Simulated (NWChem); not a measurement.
**UM06-2X/cc-pVTZ run of NO2 (nitrogen dioxide)**

Aim: the energy change on altering one bond length of NO2 (nitrogen dioxide) at UM06-2X/cc-pVTZ, from 2 runs. 

The results are computed with NWChem 7.3.0.

2 further runs of the same task are left out: 2 set aside as unsound or not needed. Runs told in other sessions of the task aren't counted.

**What was measured.**

From NIST CCCBDB, for the gas: dipole moment 0.32 D.

The results are compared with them further down.

**1. The molecule**

The species is NO2 (3 atoms), meant as a doublet with charge 0. As SMILES, `[O]N=O`. The coordinates come from a PBE0-D4/def2-TZVP relaxation.

Bond lengths: O1–N2 1.183 Å, N2–O3 1.183 Å. Angles: O1–N2–O3 134.8°.

**2. Energy and forces at UM06-2X/cc-pVTZ**

mymol.xyz reads:

```xyz
3

O      0.209760    -1.082190     0.000620
N     -0.265470    -0.009110    -0.145890
O      0.055690     1.091300     0.145270
```

run.py reads:

```python
from ase.io import read
from ase.calculators.nwchem import NWChem

mol = read('mymol.xyz')

calc = NWChem(
    label='mymol',
    theory='dft',
    memory='2200 mb',
    basis='cc-pVTZ',
    basispar='spherical bse',
    dft={'xc': 'm06-2x', 'mult': '2', 'grid': 'fine', 'convergence': 'energy 1e-08', 'iterations': '100', 'mulliken': None},
)
mol.calc = calc

forces = mol.get_forces()
print("Total energy (eV):", round(mol.get_potential_energy(), 6))
print("forces (eV/A):")
for s, f in zip(mol.symbols, forces):
    print(f"{s:2s} {f[0]:10.5f} {f[1]:10.5f} {f[2]:10.5f}")
```

Started as:

```console
export ASE_NWCHEM_COMMAND="nwchem PREFIX.nwi > PREFIX.nwo"
python run.py
```

What it wrote:

```text
Total energy (eV): -5580.259906
forces (eV/A):
O    -0.07641    0.16203   -0.02468
N     0.12953    0.00432    0.07117
O    -0.05312   -0.16635   -0.04649
```

The calculator wrote mymol.nwi:

```
title "mymol"

permanent_dir mymol

scratch_dir mymol

start mymol

geometry units angstrom nocenter noautosym noautoz
  O  2.0976000000000000e-01 -1.0821900000000000e+00 6.2000000000000000e-04
  N  -2.6546999999999998e-01 -9.1100000000000000e-03 -1.4588999999999999e-01
  O  5.5690000000000003e-02 1.0912999999999999e+00 1.4527000000000001e-01
end

memory 2200 mb

basis spherical bse noprint
   * library cc-pVTZ
end

dft
  xc m06-2x
  mult 2
  grid fine
  convergence energy 1e-08
  iterations 100
  mulliken
end

task dft gradient
```

mymol.nwo (excerpt; [...] marks lines left out):

```text
[...]
          Wavefunction type:  spin polarized.
          No. of atoms     :     3
          No. of electrons :    23
[...]
          Charge           :     0
          Spin multiplicity:     2
[...]
          AO basis - number of functions:    90
[...]
              XC Information
              --------------
                       M06-2X Method XC Functional
                     Hartree-Fock (Exact) Exchange  0.540
                        M06-2X Exchange Functional  1.000
                      M06-2X Correlation Potential  1.000
[...]
 d= 0,ls=0.0,diis     1   -204.9381029478 -2.71D+02  6.56D-03  3.78D-01     1.6
[...]
 d= 0,ls=0.0,diis    10   -205.0707707921 -5.84D-09  3.38D-07  2.23D-09    13.6
[...]
         Total DFT energy =     -205.070770792069
      One electron energy =     -409.862479280000
           Coulomb energy =      163.039816265090
    Exchange-Corr. energy =      -23.868674699700
 Nuclear repulsion energy =       65.620566922542
[...]
      Total Density - Mulliken Population Analysis
     ---------------------------------------------
    Atom       Charge   Shell Charges
 -----------   ------   -------------------------------------------------------
    1 O    8     8.16   1.95  0.26  1.02  0.58  1.25  2.02  1.04  0.01  0.04  0.00
    2 N    7     6.68   1.95  0.23  0.92  0.37  0.96  1.57  0.47  0.03  0.16  0.02
    3 O    8     8.16   1.95  0.26  1.02  0.58  1.25  2.02  1.04  0.01  0.04  0.00
[...]
      <S2> =      0.7549 (Exact =     0.7500)
[...]
  wavefunction    = open shell
                         DFT ENERGY GRADIENTS
    atom               coordinates                        gradient
                 x          y          z           x          y          z
   1 O       0.396389  -2.045043   0.001172    0.001486  -0.003151   0.000480
   2 N      -0.501666  -0.017215  -0.275692   -0.002519  -0.000084  -0.001384
   3 O       0.105239   2.062258   0.274520    0.001033   0.003235   0.000904
[...]
```

It took 20 s on 1 thread of Intel Xeon 6975P-C (Granite Rapids), shared host; peak memory 0.13 GiB.

**3. The distorted shape: the energy at UM06-2X/cc-pVTZ**

calc.nw reads:

```
start calc
title "NO2 energy"
memory stack 880 mb heap 220 mb global 1100 mb

geometry units angstrom noautosym nocenter noautoz
  O      0.113421    -1.412283    -0.086720
  N     -0.361809    -0.339203    -0.233230
  O      0.055690     1.091300     0.145270
end

basis "ao basis" spherical bse
  O library cc-pVTZ
  N library cc-pVTZ
end

dft
  xc m06-2x
  mult 2
  grid fine
  convergence energy 1e-08
  iterations 100
  mulliken
end

task dft energy
```

Started as:

```console
nwchem calc.nw > calc.out
```

What it wrote (excerpt; [...] marks lines left out):

```text
[...]
          Wavefunction type:  spin polarized.
          No. of atoms     :     3
          No. of electrons :    23
[...]
          Charge           :     0
          Spin multiplicity:     2
[...]
          AO basis - number of functions:    90
[...]
              XC Information
              --------------
                       M06-2X Method XC Functional
                     Hartree-Fock (Exact) Exchange  0.540
                        M06-2X Exchange Functional  1.000
                      M06-2X Correlation Potential  1.000
[...]
 d= 0,ls=0.0,diis     1   -204.7528960404 -2.63D+02  1.06D-02  5.19D-01     1.5
[...]
 d= 0,ls=0.0,diis    19   -204.9976746255 -4.01D-09  3.70D-07  1.91D-10    23.8
[...]
         Total DFT energy =     -204.997674625508
      One electron energy =     -394.551697358332
           Coulomb energy =      155.404609611816
    Exchange-Corr. energy =      -23.646873867098
 Nuclear repulsion energy =       57.796286988106
[...]
      Total Density - Mulliken Population Analysis
     ---------------------------------------------
    Atom       Charge   Shell Charges
 -----------   ------   -------------------------------------------------------
    1 O    8     8.05   1.95  0.26  1.03  0.58  1.23  2.00  0.95  0.01  0.04  0.00
    2 N    7     6.73   1.95  0.26  1.00  0.48  0.86  1.49  0.53  0.02  0.12  0.01
    3 O    8     8.23   1.95  0.27  1.06  0.66  1.18  1.87  1.21  0.00  0.02  0.00
[...]
      <S2> =      0.7752 (Exact =     0.7500)
[...]
```

It took 25 s on 1 thread of Intel Xeon 6975P-C (Granite Rapids), shared host; peak memory 0.12 GiB.

**4. Results**

At UM06-2X/cc-pVTZ:

| quantity | value |
| --- | --- |
| first shape: total energy | -205.07077 Eh |
| first shape: dipole moment | 0.40 D |
| first shape: HOMO energy (highest over α and β) | -9.88 eV |
| first shape: LUMO energy (lowest over α and β) | -2.58 eV |
| first shape: ⟨S²⟩ | 0.755 |
| first shape: largest force on an atom | 0.181 eV/Å |
| distorted shape: total energy | -204.99767 Eh |
| distorted shape: dipole moment | 1.39 D |
| distorted shape: HOMO energy (highest over α and β) | -10.52 eV |
| distorted shape: LUMO energy (lowest over α and β) | -3.44 eV |
| distorted shape: ⟨S²⟩ | 0.775 |
| energy change with the N2–O3 bond stretched from 1.183 to 1.538 Å | 1.989 eV |

In words: With the N2–O3 bond stretched from 1.183 to 1.538 Å the energy rises by 1.99 eV (192 kJ/mol). The first shape isn't relaxed at this level, so the change isn't measured from a minimum. The measured dipole moment is 0.32 D (NIST CCCBDB); the computed value is 0.08 D (26 %) too high. Mulliken charges (distorted shape) run from -0.23 on O3 to +0.27 on N2.
